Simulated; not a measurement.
# Si₂F+ (triplet): one geometry, many settings

Aim: run Si₂F+ (triplet) at one geometry under a spread of methods and options, and see what each costs and gives.

Program: an electronic-structure code, Gaussian basis. Level of theory: the settings change from run to run. These are calculated values, not measurements.

29 further runs of the same task are left out: 8 for a known fault of the program, 7 that didn't finish, 14 set aside as unsound or not needed.

## Step 1: What is computed

The geometry is a PBE0/def2-TZVP stationary point (not a proven minimum) of the parent state, kept for this charge and spin.

3 atoms, charge 1, spin multiplicity 3.

Atoms are counted from 1 here; the program's logs count them from 0.

Bond lengths: F1–Si2 1.592 Å, Si2–Si3 2.130 Å. Angles: F1–Si2–Si3 180.0°.

## Step 2: HF/STO-3G

Contents of in.yaml:

```yaml
crystal:
  periodic: [false, false, false]
  atoms:
    - {symbol: F, position_ang: [0.000000, 0.000000, -1.771600]}
    - {symbol: Si, position_ang: [0.000000, 0.000000, -0.179400]}
    - {symbol: Si, position_ang: [0.000000, 0.000000, 1.951000]}
basis:
  gaussian: {orbitals: STO-3G}
total_charge: 1
magnetization: {spin_polarized: false, initial_magnetization: 2}
hamiltonian: {xc: hf}
scf: {lower_state_search: light}
output: {forces: true, orbitals: {seedname: orbitals}}
```

On the command line:

```sh
$ dft run in.yaml --threads 1 --pin off --events-out ev --progress --plain --max-ram 2393MiB
```

The program printed:

```text
Functional definition: HF
  name "HF"
  cite "Fock, Z. Phys. 61, 126 (1930) doi:10.1007/BF01340294"
  parent pbe
  exchange = exact_x
  correlation = 0
257 factors; integrals over basis functions are off by at most 4.3e-5 eV
mean field evaluation 1: about -18197.4425 eV, gradient 2.9e1 eV
mean field evaluation 2: about -18197.4838 eV, gradient 2.9e1 eV
mean field evaluation 4: about -18202.9204 eV, gradient 4.5e0 eV
mean field evaluation 8: about -18203.1054 eV, gradient 1.0e-1 eV
mean field evaluation 16: about -18203.1029 eV, gradient 4.1e-5 eV
mean field evaluation 32: about -18203.0702 eV, gradient 1.1e-1 eV
mean field evaluation 64: about -18203.1303 eV, gradient 1.3e-5 eV
mean field -18203.13028621 eV, -668.9526994933 hartree, gradient 1.3e-5 eV, S^2 2.000000; 2 other end points of the search recorded, 0 dependent functions left out
the calculation of the forces begins
reference -18203.13028621 eV, -668.9526994933 hartree; 19, 17 occupied and 4, 6 virtual orbitals, 257 factors
Total energy: -18203.13028621 eV, -668.9526994933 hartree
Atom 0 at     0.000000     0.000000    -1.771600 Å, force    -0.000000    -0.000000     0.296301 eV/Å
Atom 1 at     0.000000     0.000000    -0.179400 Å, force     0.000000     0.000000    -1.577955 eV/Å
Atom 2 at     0.000000     0.000000     1.951000 Å, force    -0.000000    -0.000000     1.281654 eV/Å
Dipole moment:     0.000000     0.000000     0.547098 e Å
```

Run time: 0.24 s. Hardware: 1 thread of Arm Neoverse V2, shared host.

## Step 3: BCCD/6-31G*

Contents of in.yaml:

```yaml
crystal:
  periodic: [false, false, false]
  atoms:
    - {symbol: F, position_ang: [0.000000, 0.000000, -1.771600]}
    - {symbol: Si, position_ang: [0.000000, 0.000000, -0.179400]}
    - {symbol: Si, position_ang: [0.000000, 0.000000, 1.951000]}
basis:
  gaussian: {orbitals: "6-31G*"}
total_charge: 1
magnetization: {spin_polarized: false, initial_magnetization: 2}
hamiltonian: {xc: {name: PBE}, pseudopotentials: {relativity: scalar}}
correlation: {method: bccd, electrons: outside_noble_gas}
```

Same command.

The program printed, cut to the lines that bear on the results:

```text
Functional definition: PBE
  name "PBE"
  cite "Perdew, Burke & Ernzerhof, Phys. Rev. Lett. 77, 3865 (1996) doi:10.1103/PhysRevLett.77.3865"
  parent pbe
[...]
459 factors; integrals over basis functions are off by at most 9.0e-4 eV
[...]
mean field -18482.17422105 eV, -679.2073749558 hartree, gradient 1.4e-6 eV, S^2 2.000000; 2 other end points of the search recorded, 0 dependent functions left out
[...]
11 core orbitals not correlated: weight in the atoms' cores, before any rotation towards them, 1.000 or more for the frozen orbitals, at most 0.000 for the correlated occupied ones
reference -18451.01546731 eV, -678.0623118763 hartree; 8, 6 occupied and 34, 36 virtual orbitals, 459 factors
second order -8.91838907 eV of doubles, -0.64411189 eV of singles
cycle   1  -8.94010692 eV  change    5.9e-1 eV  update   1.4e-1
[...]
cycle  12  -9.50451598 eV  change   -1.0e-5 eV  update   1.5e-5
Total energy: -18460.51998329 eV, -678.4115963961 hartree
Relativity: scalar
```

It took 3.6 s on 1 thread of Arm Neoverse V2, shared host.

From the report: correlation -9.5045 eV; largest double amplitude 0.09.

## Step 4: CCSD on ROHF/cc-pVDZ

Contents of in.yaml:

```yaml
crystal:
  periodic: [false, false, false]
  atoms:
    - {symbol: F, position_ang: [0.000000, 0.000000, -1.771600]}
    - {symbol: Si, position_ang: [0.000000, 0.000000, -0.179400]}
    - {symbol: Si, position_ang: [0.000000, 0.000000, 1.951000]}
basis:
  gaussian: {orbitals: cc-pVDZ}
total_charge: 1
magnetization: {spin_polarized: false, initial_magnetization: 2}
correlation: {method: ccsd, electrons: outside_noble_gas}
output: {forces: true}
```

Same command.

The program printed, cut to the lines that bear on the results:

```text
Functional definition: HF
  name "HF"
  cite "Fock, Z. Phys. 61, 126 (1930) doi:10.1007/BF01340294"
  parent pbe
[...]
499 factors; integrals over basis functions are off by at most 8.6e-4 eV
[...]
mean field -18421.21283994 eV, -676.9670855214 hartree, gradient 1.9e-6 eV, S^2 2.000000; 5 other end points of the search recorded, 0 dependent functions left out
[...]
determinant -18421.21283994 eV, -676.9670855214 hartree, with singles and doubles -18430.52310911 eV, -677.3092316025 hartree
determinant -18418.46269703 eV, -676.8660196333 hartree, with singles and doubles -18427.90891660 eV, -677.2131617997 hartree
determinant -18418.29426431 eV, -676.8598298451 hartree, with singles and doubles -18427.70888337 eV, -677.2058107143 hartree
determinant -18417.78383760 eV, -676.8410720096 hartree, with singles and doubles -18427.01960775 eV, -677.1804803023 hartree
11 core orbitals not correlated: weight in the atoms' cores, before any rotation towards them, 1.000 or more for the frozen orbitals, at most 0.000 for the correlated occupied ones
reference -18421.21283994 eV, -676.9670855214 hartree; 8, 6 occupied and 31, 33 virtual orbitals, 499 factors
second order -8.59059973 eV of doubles, -0.04561415 eV of singles
cycle   1  -9.31040811 eV  change   -1.4e-4 eV  update   1.3e-3
[...]
cycle   9  -9.31067788 eV  change    2.5e-6 eV  update   8.2e-7
[...]
Total energy: -18430.52351782 eV, -677.3092466224 hartree
Atom 0 at     0.000000     0.000000    -1.771600 Å, force     0.000000    -0.000000    -0.470654 eV/Å
Atom 1 at     0.000000     0.000000    -0.179400 Å, force    -0.000000    -0.000000    -2.067611 eV/Å
Atom 2 at     0.000000     0.000000     1.951000 Å, force     0.000000     0.000000     2.538264 eV/Å
Dipole moment:    -0.000000    -0.000000     0.656608 e Å
```

It took 5.5 s on 1 thread of Arm Neoverse V2, shared host.

From the report: correlation -9.3107 eV; T1 0.025; largest double amplitude 0.08.

## Step 5: CCSD/cc-pVDZ

Edit in.yaml of step 4 so:

```diff
@@ -10,3 +10,4 @@
 magnetization: {spin_polarized: false, initial_magnetization: 2}
-correlation: {method: ccsd, electrons: outside_noble_gas}
+hamiltonian: {xc: {name: PBE}}
+correlation: {method: ccsd, electrons: all}
 output: {forces: true}
```

Launched as before.

The program printed, cut to the lines that bear on the results:

```text
Functional definition: PBE
  name "PBE"
  cite "Perdew, Burke & Ernzerhof, Phys. Rev. Lett. 77, 3865 (1996) doi:10.1103/PhysRevLett.77.3865"
  parent pbe
[...]
499 factors; integrals over basis functions are off by at most 8.6e-4 eV
[...]
mean field -18451.46141431 eV, -678.0787001260 hartree, gradient 9.2e-7 eV, S^2 2.000000; 0 other end points of the search recorded, 0 dependent functions left out
[...]
reference -18420.33821261 eV, -676.9349435599 hartree; 19, 17 occupied and 31, 33 virtual orbitals, 499 factors
second order -9.84382084 eV of doubles, -0.76393345 eV of singles
cycle   1  -9.94081329 eV  change    6.3e-1 eV  update   1.4e-1
[...]
cycle  14  -10.50504938 eV  change   -1.4e-6 eV  update   7.5e-7
[...]
Total energy: -18430.84326199 eV, -677.3209970039 hartree
Atom 0 at     0.000000     0.000000    -1.771600 Å, force    -0.000000    -0.000000    -0.321822 eV/Å
Atom 1 at     0.000000     0.000000    -0.179400 Å, force     0.000000     0.000000    -2.135519 eV/Å
Atom 2 at     0.000000     0.000000     1.951000 Å, force     0.000000     0.000000     2.457341 eV/Å
Dipole moment:    -0.000000    -0.000000     0.666769 e Å
```

It took 19 s on 1 thread of Arm Neoverse V2, shared host; peak memory 0.3 GiB.

From the report: correlation -10.5050 eV; T1 0.016; largest double amplitude 0.08. The orbitals are Kohn-Sham ones, so correlation energy and T1 don't compare with those on Hartree-Fock orbitals.

## Step 6: All runs side by side

Where basis and cores are those of an earlier UCCSDT(Q)/cc-pVDZ run (-18430.9125 eV), and the state is the same kind, the miss against it is given.

```
                                        level         correlated  functions  energy (eV)  from UCCSDT(Q) (meV)    time
                                    HF/STO-3G                            23  -18203.1303                        0.24 s
BCCD/6-31G* (on PBE orbitals, relativity set)  outside noble gas         53  -18460.5200                         3.6 s
                         CCSD on ROHF/cc-pVDZ  outside noble gas         50  -18430.5235                 388.9   5.5 s
               CCSD/cc-pVDZ (on PBE orbitals)                all         50  -18430.8433                          19 s
```

## Step 7: Results

| quantity | value |
| --- | --- |
| runs | 4 |
| quickest | HF/STO-3G, 0.24 s |
| slowest | CCSD/cc-pVDZ (on PBE orbitals), 19 s |

Total energies in different bases, with other cores or another treatment of relativity can't be set against each other. CCSD/cc-pVDZ (on PBE orbitals) took 77 times as long as HF/STO-3G; the jobs differ in more than the method.
